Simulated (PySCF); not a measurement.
# formyl fluoride (CHFO): electronic excitations at several levels of theory

How much do the electronic excitations of formyl fluoride (CHFO) (`O=CF`) depend on the level of theory, and what does each level cost?

The runs use PySCF 2.14.0, with density-fitted response routines of our own; the level of theory stands in each step. All values are computed, except where a source is named. Atoms are numbered from 0 throughout.

**Experimental background.**

From NIST CCCBDB Release 22 (SRD 101), experimental dipoles, for the gas: dipole moment 2.081 D.

The results are compared with them further down.

## Step 1: The starting structure

4 atoms, charge 0, multiplicity 1; geometry from: GFN2-xTB.

Bonds of the start (Å): O0–C1 1.17, C1–F2 1.34, C1–H3 1.10.

## Step 2: Geometry optimisation at PBE0-D3(BJ)/def2-SVP

Job settings and geometry (Å):

```
{"job": {"xc": "PBE0", "basis": "def2-SVP", "d3": "d3bj", "grid": 1, "kind": "geom"}, "charge": 0, "multiplicity": 1}
O     -0.884668    -0.854057    -0.001358
C     -0.088791     0.005260    -0.005584
F      1.229824    -0.238669    -0.007178
H     -0.246131     1.092239    -0.008735
```

Launch:

```bash
> OMP_NUM_THREADS=1 python probes_run.py task.json out
```

The driver reads the jobs from task.json and runs them one after another.

Output:

```text
step   0  E = -213.38735077  max force = 0.017783
step   1  E = -213.38759013  max force = 0.005616
step   2  E = -213.38745222  max force = 0.006626
step   3  E = -213.38759638  max force = 0.002464
step   4  E = -213.38761968  max force = 0.001450
step   5  E = -213.38762491  max force = 0.000251
optimisation converged
```

Wall time 3.4 s (1 thread of Arm Neoverse V1, shared host); peak memory 0.27 GiB.

Along the way: (the energy doesn't fall at every step)

```
step  energy from step 0 (eV)  largest force component (eV/Å)
   0                   0.0000                          0.9144
   1                  -0.0065                          0.2888
   2                  -0.0028                          0.3407
   3                  -0.0067                          0.1267
   4                  -0.0073                          0.0746
   5                  -0.0075                          0.0129
```

Close pairs (by a distance rule), those that changed most:

```
 bond  before (Å)  after (Å)  change (Å)
C1–F2       1.341      1.329      -0.012
C1–H3       1.098      1.108      +0.010
O0–C1       1.171      1.177      +0.006
```

The end geometry stands in the next job.

```
                         at the end point                   value
  point group (found at 0.08 Å tolerance)                      Cs
rotational constants (GHz, main isotopes)  92.437, 11.876, 10.524
                        dipole moment (D)                    2.01
```

## Step 3: TDDFT and polarisability: PBE0/def2-SVPD

Job settings and geometry (Å):

```
{"job": {"kind": "uv", "xc": "PBE0", "basis": "def2-SVPD", "ip": true}, "charge": 0, "multiplicity": 1}
O     -0.889090    -0.851269    -0.001598
C     -0.076792     0.000893    -0.004998
F      1.229776    -0.239490    -0.011384
H     -0.253187     1.094893    -0.004404
```

With the program's defaults for keys left out, this is: TDDFT PBE0/def2-SVPD, vertical, gas phase, core orbitals frozen in the response.

Output:

```text
coarse grid: 3880 points
cycle   1  E = -213.2454423548  dE =  4.805e-01  |g| = 7.918e-01  |ddm| = 2.231e+00
cycle   2  E = -212.8557362776  dE =  3.897e-01  |g| = 1.635e+00  |ddm| = 1.650e+00
cycle   3  E = -213.3619920808  dE = -5.063e-01  |g| = 1.942e-01  |ddm| = 1.215e+00
cycle   4  E = -213.3677855104  dE = -5.793e-03  |g| = 6.746e-02  |ddm| = 1.538e-01
cycle   5  E = -213.3685257115  dE = -7.402e-04  |g| = 6.303e-03  |ddm| = 4.052e-02
cycle   6  E = -213.3685332173  dE = -7.506e-06  |g| = 1.287e-03  |ddm| = 5.097e-03
final grid: 39392 points
cycle   7  E = -213.4031670785  dE =  4.314e-06  |g| = 1.048e-02  |ddm| = 2.344e-02
cycle   8  E = -213.4031056607  dE =  6.142e-05  |g| = 2.092e-02  |ddm| = 2.014e-02
cycle   9  E = -213.4031871044  dE = -8.144e-05  |g| = 1.302e-03  |ddm| = 1.378e-02
cycle  10  E = -213.4031873854  dE = -2.811e-07  |g| = 8.276e-05  |ddm| = 7.683e-04
cycle  11  E = -213.4031873868  dE = -1.360e-09  |g| = 2.587e-05  |ddm| = 1.080e-04
cycle  12  E = -213.4031873869  dE = -1.374e-10  |g| = 7.205e-06  |ddm| = 2.903e-05
converged SCF energy = -213.4031873869

Static polarisability (au): isotropic 17.792, principal 13.217 17.748 22.412

Singlet excitations
state   eV       nm        f      main configurations
  1   5.9956    206.8   0.00187   H->L 0.99
  2   8.8446    140.2   0.00016   H-2->L 0.99
  3   9.1432    135.6   0.00142   H->L+1 0.78, H-1->L 0.19
  4   9.4777    130.8   0.14190   H-1->L 0.51, H->L+1 0.19, H->L+2 0.19
  5  10.1425    122.2   0.12662   H->L+2 0.76, H-1->L 0.12, H->L+3 0.10
  6  10.9714    113.0   0.00558   H-1->L+1 0.94
  7  10.9982    112.7   0.01648   H->L+4 0.95
  8  11.0561    112.1   0.09436   H->L+3 0.81
  9  11.1842    110.9   0.00648   H-3->L 0.97
 10  11.6496    106.4   0.00427   H-1->L+2 0.97

Triplet excitations (Tamm-Dancoff, eV): 5.3141 6.4878 8.2486 8.9472
Vertical ionisation energy (delta-SCF) = 12.5752 eV
```

Wall time 4.1 s (1 thread of Arm Neoverse V1, shared host); peak memory 0.33 GiB.

The orbitals next to the gap, with their largest atomic shares:

```
orbital      eV                      atoms
 HOMO−3  -14.45  O0 62 %, F2 21 %, C1 16 %
 HOMO−2  -12.22  F2 62 %, O0 19 %, C1 12 %
 HOMO−1  -11.47  O0 52 %, F2 29 %, C1 18 %
   HOMO   -9.64  O0 69 %, C1 14 %, F2 10 %
   LUMO   -1.08  C1 45 %, O0 34 %, F2 13 %
 LUMO+1    0.88  C1 53 %, H3 25 %, F2 12 %
 LUMO+2    1.75  H3 28 %, O0 26 %, F2 25 %
```

With each of the 10 states as a Gaussian band of 0.4 eV half-width at 1/e, the curve within the window shown has maxima at 207 nm (ε 76), 130 nm (ε 6,100), 123 nm (ε 5,600), 112 nm (ε 4,900) L/(mol cm). Beyond the last state computed it falls off for lack of states. The curve at chosen wavelengths:

```json
{"nm": "104", "ε (L/mol/cm)": "134"}
{"nm": "109", "ε (L/mol/cm)": "2451"}
{"nm": "114", "ε (L/mol/cm)": "4428"}
{"nm": "119", "ε (L/mol/cm)": "3463"}
{"nm": "124", "ε (L/mol/cm)": "5588"}
{"nm": "129", "ε (L/mol/cm)": "5978"}
{"nm": "134", "ε (L/mol/cm)": "4479"}
{"nm": "139", "ε (L/mol/cm)": "965"}
{"nm": "144", "ε (L/mol/cm)": "76"}
{"nm": "149", "ε (L/mol/cm)": "4"}
{"nm": "154", "ε (L/mol/cm)": "0"}
{"nm": "159", "ε (L/mol/cm)": "0"}
{"nm": "164", "ε (L/mol/cm)": "0"}
{"nm": "170", "ε (L/mol/cm)": "0"}
{"nm": "175", "ε (L/mol/cm)": "0"}
{"nm": "180", "ε (L/mol/cm)": "0"}
{"nm": "185", "ε (L/mol/cm)": "3"}
{"nm": "190", "ε (L/mol/cm)": "12"}
{"nm": "195", "ε (L/mol/cm)": "32"}
{"nm": "200", "ε (L/mol/cm)": "57"}
{"nm": "205", "ε (L/mol/cm)": "74"}
{"nm": "210", "ε (L/mol/cm)": "72"}
{"nm": "215", "ε (L/mol/cm)": "56"}
{"nm": "220", "ε (L/mol/cm)": "35"}
{"nm": "225", "ε (L/mol/cm)": "18"}
{"nm": "230", "ε (L/mol/cm)": "8"}
```

Ground-state properties from the same run:

```
           property  computed  measured
  dipole moment (D)      2.11      2.08
polarisability (Å³)      2.64         –
 HOMO–LUMO gap (eV)      8.56         –
      −ε(HOMO) (eV)      9.64         –
```

Measured: gas; NIST CCCBDB Release 22 (SRD 101), experimental dipoles.

## Step 4: Ultraviolet spectrum: BHandHLYP/def2-SVPD

Job settings and geometry (Å):

```
{"job": {"kind": "uv", "xc": "BHandHLYP", "basis": "def2-SVPD", "ip": true}, "charge": 0, "multiplicity": 1}
O     -0.889090    -0.851269    -0.001598
C     -0.076792     0.000893    -0.004998
F      1.229776    -0.239490    -0.011384
H     -0.253187     1.094893    -0.004404
```

Level: TDDFT BHandHLYP/def2-SVPD, vertical, gas phase, core orbitals frozen in the response.

Output:

```text
coarse grid: 3880 points
cycle   1  E = -213.3648652508  dE =  4.907e-01  |g| = 8.067e-01  |ddm| = 2.198e+00
cycle   2  E = -213.2298592531  dE =  1.350e-01  |g| = 1.206e+00  |ddm| = 1.362e+00
cycle   3  E = -213.4933602555  dE = -2.635e-01  |g| = 1.143e-01  |ddm| = 8.808e-01
cycle   4  E = -213.4953519540  dE = -1.992e-03  |g| = 4.953e-02  |ddm| = 9.478e-02
cycle   5  E = -213.4957783707  dE = -4.264e-04  |g| = 6.565e-03  |ddm| = 3.486e-02
cycle   6  E = -213.4957915001  dE = -1.313e-05  |g| = 2.306e-03  |ddm| = 7.846e-03
cycle   7  E = -213.4957936192  dE = -2.119e-06  |g| = 5.876e-04  |ddm| = 3.892e-03
final grid: 39392 points
cycle   8  E = -213.5199299814  dE = -5.214e-06  |g| = 1.906e-03  |ddm| = 1.682e-02
cycle   9  E = -213.5199297606  dE =  2.208e-07  |g| = 2.339e-03  |ddm| = 2.848e-03
cycle  10  E = -213.5199306560  dE = -8.954e-07  |g| = 1.756e-04  |ddm| = 1.459e-03
cycle  11  E = -213.5199306593  dE = -3.296e-09  |g| = 1.692e-04  |ddm| = 2.094e-04
cycle  12  E = -213.5199306645  dE = -5.185e-09  |g| = 1.494e-05  |ddm| = 1.223e-04
cycle  13  E = -213.5199306646  dE = -1.075e-10  |g| = 2.312e-06  |ddm| = 2.780e-05
converged SCF energy = -213.5199306646

Static polarisability (au): isotropic 17.126, principal 12.833 16.925 21.619

Singlet excitations
state   eV       nm        f      main configurations
  1   6.1145    202.8   0.00196   H->L 0.97
  2   9.5468    129.9   0.00005   H-2->L 0.95
  3   9.5930    129.2   0.05088   H-1->L 0.65, H->L+1 0.22
  4   9.9569    124.5   0.11959   H->L+1 0.72, H-1->L 0.15
  5  10.7770    115.0   0.13316   H->L+2 0.83, H->L+3 0.11
  6  11.4250    108.5   0.01744   H-1->L+1 0.96
  7  11.5945    106.9   0.01019   H->L+4 0.98
  8  11.7053    105.9   0.10630   H->L+3 0.76
  9  11.7897    105.2   0.00919   H-3->L 0.92
 10  12.1508    102.0   0.00609   H-1->L+2 0.90

Triplet excitations (Tamm-Dancoff, eV): 5.4857 6.4084 8.8474 9.6185
Vertical ionisation energy (delta-SCF) = 12.4911 eV
```

It took 4.2 s on 1 thread of Arm Neoverse V1, shared host; peak memory 0.33 GiB.

This run: HOMO -11.35 eV, LUMO 0.16 eV; lowest singlet 6.11 eV.

## Step 5: Ultraviolet spectrum: CAM-B3LYP/def2-SVPD

Job settings and geometry (Å):

```
{"job": {"kind": "uv", "xc": "CAM-B3LYP", "basis": "def2-SVPD", "ip": true}, "charge": 0, "multiplicity": 1}
O     -0.889090    -0.851269    -0.001598
C     -0.076792     0.000893    -0.004998
F      1.229776    -0.239490    -0.011384
H     -0.253187     1.094893    -0.004404
```

Method: TDDFT CAM-B3LYP/def2-SVPD, vertical, gas phase, core orbitals frozen in the response.

Output:

```text
coarse grid: 3880 points
cycle   1  E = -213.3718518792  dE =  4.936e-01  |g| = 8.602e-01  |ddm| = 2.233e+00
cycle   2  E = -213.1458092546  dE =  2.260e-01  |g| = 1.441e+00  |ddm| = 1.540e+00
cycle   3  E = -213.5164904965  dE = -3.707e-01  |g| = 1.414e-01  |ddm| = 1.020e+00
cycle   4  E = -213.5192893290  dE = -2.799e-03  |g| = 5.944e-02  |ddm| = 1.087e-01
cycle   5  E = -213.5198619829  dE = -5.727e-04  |g| = 7.637e-03  |ddm| = 3.767e-02
cycle   6  E = -213.5198751998  dE = -1.322e-05  |g| = 2.323e-03  |ddm| = 8.059e-03
cycle   7  E = -213.5198768951  dE = -1.695e-06  |g| = 5.626e-04  |ddm| = 3.519e-03
final grid: 39392 points
cycle   8  E = -213.5571854007  dE = -9.405e-06  |g| = 2.759e-03  |ddm| = 1.888e-02
cycle   9  E = -213.5571845128  dE =  8.880e-07  |g| = 3.685e-03  |ddm| = 3.869e-03
cycle  10  E = -213.5571866830  dE = -2.170e-06  |g| = 2.429e-04  |ddm| = 2.187e-03
cycle  11  E = -213.5571866880  dE = -4.996e-09  |g| = 2.053e-04  |ddm| = 2.630e-04
cycle  12  E = -213.5571866953  dE = -7.223e-09  |g| = 1.459e-05  |ddm| = 1.369e-04
cycle  13  E = -213.5571866953  dE = -6.395e-11  |g| = 4.842e-06  |ddm| = 1.980e-05
converged SCF energy = -213.5571866953

Static polarisability (au): isotropic 17.875, principal 13.333 17.755 22.537

Singlet excitations
state   eV       nm        f      main configurations
  1   5.9580    208.1   0.00181   H->L 0.99
  2   8.9375    138.7   0.00013   H-2->L 0.99
  3   9.1835    135.0   0.00176   H->L+1 0.66, H-1->L 0.28
  4   9.4755    130.8   0.14509   H-1->L 0.47, H->L+1 0.28, H->L+2 0.12
  5  10.1986    121.6   0.12285   H->L+2 0.77, H->L+3 0.12, H-1->L 0.08
  6  10.9255    113.5   0.01223   H->L+4 0.98
  7  10.9800    112.9   0.01072   H-1->L+1 0.96
  8  11.1406    111.3   0.09577   H->L+3 0.75
  9  11.2222    110.5   0.00781   H-3->L 0.96
 10  11.6847    106.1   0.00244   H-1->L+2 0.92

Triplet excitations (Tamm-Dancoff, eV): 5.3254 6.5053 8.3695 9.0606
Vertical ionisation energy (delta-SCF) = 12.7329 eV
```

Run time: 4.9 s. Hardware: 1 thread of Arm Neoverse V1, shared host; peak memory 0.33 GiB.

Key values: HOMO -11.17 eV, LUMO 0.13 eV; lowest singlet 5.96 eV.

## Step 6: Ultraviolet spectrum: wB97X-D/def2-SVPD

Job settings and geometry (Å):

```
{"job": {"kind": "uv", "xc": "wB97X-D", "basis": "def2-SVPD", "ip": true}, "charge": 0, "multiplicity": 1}
O     -0.889090    -0.851269    -0.001598
C     -0.076792     0.000893    -0.004998
F      1.229776    -0.239490    -0.011384
H     -0.253187     1.094893    -0.004404
```

With the program's defaults for keys left out, this is: TDDFT wB97X-D/def2-SVPD, vertical, gas phase, core orbitals frozen in the response.

Output:

```text
coarse grid: 3880 points
cycle   1  E = -213.3703343023  dE =  4.854e-01  |g| = 8.690e-01  |ddm| = 2.192e+00
cycle   2  E = -213.2178466688  dE =  1.525e-01  |g| = 1.309e+00  |ddm| = 1.463e+00
cycle   3  E = -213.5204082403  dE = -3.026e-01  |g| = 1.194e-01  |ddm| = 9.278e-01
cycle   4  E = -213.5224318418  dE = -2.024e-03  |g| = 5.200e-02  |ddm| = 9.627e-02
cycle   5  E = -213.5228817467  dE = -4.499e-04  |g| = 7.863e-03  |ddm| = 3.714e-02
cycle   6  E = -213.5228982723  dE = -1.653e-05  |g| = 2.297e-03  |ddm| = 1.041e-02
cycle   7  E = -213.5229002294  dE = -1.957e-06  |g| = 4.991e-04  |ddm| = 4.190e-03
final grid: 39392 points
cycle   8  E = -213.5563017561  dE = -4.507e-05  |g| = 5.585e-03  |ddm| = 5.750e-02
cycle   9  E = -213.5562998569  dE =  1.899e-06  |g| = 7.038e-03  |ddm| = 1.077e-02
cycle  10  E = -213.5563076670  dE = -7.810e-06  |g| = 7.130e-04  |ddm| = 3.947e-03
cycle  11  E = -213.5563077514  dE = -8.433e-08  |g| = 4.477e-04  |ddm| = 1.053e-03
cycle  12  E = -213.5563077943  dE = -4.296e-08  |g| = 9.941e-05  |ddm| = 4.844e-04
cycle  13  E = -213.5563077967  dE = -2.416e-09  |g| = 1.690e-05  |ddm| = 1.200e-04
cycle  14  E = -213.5563077969  dE = -1.767e-10  |g| = 2.536e-06  |ddm| = 3.724e-05
converged SCF energy = -213.5563077969

Static polarisability (au): isotropic 17.798, principal 13.335 17.681 22.380

Singlet excitations
state   eV       nm        f      main configurations
  1   6.0220    205.9   0.00178   H->L 0.99
  2   8.9712    138.2   0.00013   H-2->L 0.99
  3   9.3958    132.0   0.01841   H-1->L 0.49, H->L+1 0.41
  4   9.6497    128.5   0.13689   H->L+1 0.53, H-1->L 0.29
  5  10.4279    118.9   0.13130   H->L+2 0.80, H->L+3 0.10
  6  11.2171    110.5   0.01307   H->L+4 0.97
  7  11.2833    109.9   0.01839   H-3->L 0.55, H-1->L+1 0.42
  8  11.3046    109.7   0.00094   H-1->L+1 0.53, H-3->L 0.41
  9  11.4290    108.5   0.08395   H->L+3 0.77
 10  11.9634    103.6   0.00295   H-1->L+2 0.91

Triplet excitations (Tamm-Dancoff, eV): 5.4372 6.6602 8.4494 9.3669
Vertical ionisation energy (delta-SCF) = 12.6507 eV
```

Run time: 4.7 s. Hardware: 1 thread of Arm Neoverse V1, shared host; peak memory 0.33 GiB.

In short: HOMO -11.59 eV, LUMO 0.89 eV; lowest singlet 6.02 eV.

## Step 7: Ultraviolet spectrum: LC-wPBE/def2-SVPD

Job settings and geometry (Å):

```
{"job": {"kind": "uv", "xc": "LC-wPBE", "basis": "def2-SVPD", "ip": true}, "charge": 0, "multiplicity": 1}
O     -0.889090    -0.851269    -0.001598
C     -0.076792     0.000893    -0.004998
F      1.229776    -0.239490    -0.011384
H     -0.253187     1.094893    -0.004404
```

Level: TDDFT LC-wPBE/def2-SVPD, vertical, gas phase, core orbitals frozen in the response.

Output:

```text
coarse grid: 3880 points
cycle   1  E = -213.2952881742  dE =  4.942e-01  |g| = 8.907e-01  |ddm| = 2.171e+00
cycle   2  E = -213.2018009840  dE =  9.349e-02  |g| = 1.217e+00  |ddm| = 1.414e+00
cycle   3  E = -213.4549331740  dE = -2.531e-01  |g| = 1.022e-01  |ddm| = 8.595e-01
cycle   4  E = -213.4564180180  dE = -1.485e-03  |g| = 5.007e-02  |ddm| = 8.460e-02
cycle   5  E = -213.4568411994  dE = -4.232e-04  |g| = 8.834e-03  |ddm| = 3.741e-02
cycle   6  E = -213.4568670484  dE = -2.585e-05  |g| = 2.546e-03  |ddm| = 1.302e-02
cycle   7  E = -213.4568704200  dE = -3.372e-06  |g| = 6.534e-04  |ddm| = 5.154e-03
final grid: 39392 points
cycle   8  E = -213.5003002331  dE = -1.273e-05  |g| = 8.373e-03  |ddm| = 2.065e-02
cycle   9  E = -213.5002969795  dE =  3.254e-06  |g| = 9.496e-03  |ddm| = 9.243e-03
cycle  10  E = -213.5003100318  dE = -1.305e-05  |g| = 3.335e-04  |ddm| = 4.836e-03
cycle  11  E = -213.5003100452  dE = -1.341e-08  |g| = 2.519e-04  |ddm| = 3.832e-04
cycle  12  E = -213.5003100586  dE = -1.339e-08  |g| = 3.875e-05  |ddm| = 2.026e-04
cycle  13  E = -213.5003100591  dE = -5.247e-10  |g| = 9.851e-06  |ddm| = 5.451e-05
converged SCF energy = -213.5003100591

Static polarisability (au): isotropic 17.641, principal 13.170 17.456 22.297

Singlet excitations
state   eV       nm        f      main configurations
  1   5.9750    207.5   0.00164   H->L 0.98
  2   8.9933    137.9   0.00012   H-2->L 0.98
  3   9.4711    130.9   0.05828   H-1->L 0.69, H->L+1 0.16
  4   9.8105    126.4   0.10045   H->L+1 0.73, H-1->L 0.12
  5  10.6574    116.3   0.13460   H->L+2 0.76, H->L+3 0.12
  6  11.3056    109.7   0.01573   H->L+4 0.92
  7  11.3766    109.0   0.00641   H-3->L 0.91
  8  11.5264    107.6   0.00888   H-1->L+1 0.87
  9  11.6398    106.5   0.07778   H->L+3 0.69
 10  12.1022    102.4   0.02033   H-2->L+1 0.75

Triplet excitations (Tamm-Dancoff, eV): 5.2997 6.5100 8.3908 9.4870
Vertical ionisation energy (delta-SCF) = 12.7559 eV
```

Run time: 6.3 s. Hardware: 1 thread of Arm Neoverse V1, shared host; peak memory 0.34 GiB.

This run: HOMO -12.47 eV, LUMO 1.52 eV; lowest singlet 5.97 eV.

## Step 8: TDDFT and polarisability: PBE0/6-31G*

Job settings and geometry (Å):

```
{"job": {"kind": "uv", "xc": "PBE0", "basis": "6-31G*"}, "charge": 0, "multiplicity": 1}
O     -0.889090    -0.851269    -0.001598
C     -0.076792     0.000893    -0.004998
F      1.229776    -0.239490    -0.011384
H     -0.253187     1.094893    -0.004404
```

Method: TDDFT PBE0/6-31G*, vertical, gas phase, core orbitals frozen in the response.

Output:

```text
coarse grid: 3880 points
cycle   1  E = -213.4157462115  dE =  5.027e-01  |g| = 8.442e-01  |ddm| = 1.984e+00
cycle   2  E = -213.0298060587  dE =  3.859e-01  |g| = 1.655e+00  |ddm| = 1.541e+00
cycle   3  E = -213.5453714621  dE = -5.156e-01  |g| = 2.162e-01  |ddm| = 1.118e+00
cycle   4  E = -213.5527336512  dE = -7.362e-03  |g| = 6.512e-02  |ddm| = 1.802e-01
cycle   5  E = -213.5534303898  dE = -6.967e-04  |g| = 8.037e-03  |ddm| = 3.898e-02
cycle   6  E = -213.5534442338  dE = -1.384e-05  |g| = 2.482e-03  |ddm| = 7.020e-03
cycle   7  E = -213.5534454733  dE = -1.240e-06  |g| = 4.443e-04  |ddm| = 1.973e-03
final grid: 39392 points
cycle   8  E = -213.5424541222  dE =  1.559e-06  |g| = 8.650e-03  |ddm| = 1.097e-02
cycle   9  E = -213.5424197647  dE =  3.436e-05  |g| = 1.608e-02  |ddm| = 1.400e-02
cycle  10  E = -213.5424677546  dE = -4.799e-05  |g| = 1.458e-03  |ddm| = 9.666e-03
cycle  11  E = -213.5424681176  dE = -3.630e-07  |g| = 8.209e-05  |ddm| = 9.086e-04
cycle  12  E = -213.5424681190  dE = -1.376e-09  |g| = 3.069e-05  |ddm| = 9.786e-05
cycle  13  E = -213.5424681192  dE = -1.835e-10  |g| = 5.375e-06  |ddm| = 2.914e-05
converged SCF energy = -213.5424681192

Static polarisability (au): isotropic 12.942, principal 8.011 12.926 17.890

Singlet excitations
state   eV       nm        f      main configurations
  1   6.0986    203.3   0.00204   H->L 1.00
  2   8.9049    139.2   0.00014   H-2->L 1.00
  3   9.7434    127.2   0.09670   H-1->L 0.85, H->L+2 0.12
  4  10.8552    114.2   0.08886   H->L+1 0.97
  5  11.3628    109.1   0.01315   H-3->L 0.99
  6  12.2806    101.0   0.00217   H-1->L+1 0.97
  7  12.6001     98.4   0.02864   H-4->L 0.87
  8  13.1061     94.6   0.00367   H-5->L 0.98
  9  13.1591     94.2   0.12767   H-2->L+1 0.91
 10  14.3451     86.4   0.23858   H->L+2 0.49, H->L+3 0.31, H-3->L+1 0.08

Triplet excitations (Tamm-Dancoff, eV): 5.4136 6.5160 8.3361 9.9198
```

It took 1.4 s on 1 thread of Arm Neoverse V1, shared host; peak memory 0.34 GiB.

In short: HOMO -9.12 eV, LUMO -0.37 eV; lowest singlet 6.10 eV.

## Step 9: Excited states and response: PBE0/def2-SVP

Job settings and geometry (Å):

```
{"job": {"kind": "uv", "xc": "PBE0", "basis": "def2-SVP"}, "charge": 0, "multiplicity": 1}
O     -0.889090    -0.851269    -0.001598
C     -0.076792     0.000893    -0.004998
F      1.229776    -0.239490    -0.011384
H     -0.253187     1.094893    -0.004404
```

Method: TDDFT PBE0/def2-SVP, vertical, gas phase, core orbitals frozen in the response.

Output:

```text
coarse grid: 3880 points
cycle   1  E = -213.2136337355  dE =  4.834e-01  |g| = 8.452e-01  |ddm| = 2.088e+00
cycle   2  E = -212.8146126496  dE =  3.990e-01  |g| = 1.672e+00  |ddm| = 1.620e+00
cycle   3  E = -213.3436672763  dE = -5.291e-01  |g| = 2.183e-01  |ddm| = 1.173e+00
cycle   4  E = -213.3512574753  dE = -7.590e-03  |g| = 6.661e-02  |ddm| = 1.789e-01
cycle   5  E = -213.3519891251  dE = -7.316e-04  |g| = 7.414e-03  |ddm| = 3.925e-02
cycle   6  E = -213.3520004883  dE = -1.136e-05  |g| = 2.286e-03  |ddm| = 6.715e-03
cycle   7  E = -213.3520015278  dE = -1.039e-06  |g| = 4.655e-04  |ddm| = 1.868e-03
final grid: 39392 points
cycle   8  E = -213.3866558155  dE =  6.500e-07  |g| = 8.929e-03  |ddm| = 1.177e-02
cycle   9  E = -213.3866150681  dE =  4.075e-05  |g| = 1.719e-02  |ddm| = 1.581e-02
cycle  10  E = -213.3866703784  dE = -5.531e-05  |g| = 1.284e-03  |ddm| = 1.087e-02
cycle  11  E = -213.3866706577  dE = -2.794e-07  |g| = 6.409e-05  |ddm| = 7.950e-04
cycle  12  E = -213.3866706586  dE = -8.495e-10  |g| = 2.236e-05  |ddm| = 8.141e-05
converged SCF energy = -213.3866706586

Static polarisability (au): isotropic 12.742, principal 8.015 12.570 17.640

Singlet excitations
state   eV       nm        f      main configurations
  1   6.0546    204.8   0.00254   H->L 1.00
  2   8.8851    139.5   0.00022   H-2->L 1.00
  3   9.7312    127.4   0.08702   H-1->L 0.84, H->L+2 0.11
  4  10.2671    120.8   0.10605   H->L+1 0.99
  5  11.2623    110.1   0.01475   H-3->L 0.98
  6  11.8534    104.6   0.00112   H-1->L+1 0.98
  7  12.5699     98.6   0.01020   H-4->L 0.75, H-2->L+1 0.16
  8  12.6894     97.7   0.14163   H-2->L+1 0.81, H-4->L 0.14
  9  13.0571     95.0   0.00397   H-5->L 0.98
 10  13.1135     94.5   0.11810   H->L+2 0.57, H->L+3 0.36

Triplet excitations (Tamm-Dancoff, eV): 5.3479 6.4911 8.2838 9.5226
```

Run time: 1.4 s. Hardware: 1 thread of Arm Neoverse V1, shared host; peak memory 0.34 GiB.

Key values: HOMO -9.29 eV, LUMO -0.60 eV; lowest singlet 6.05 eV.

(Part 1 of 2 ends here.)
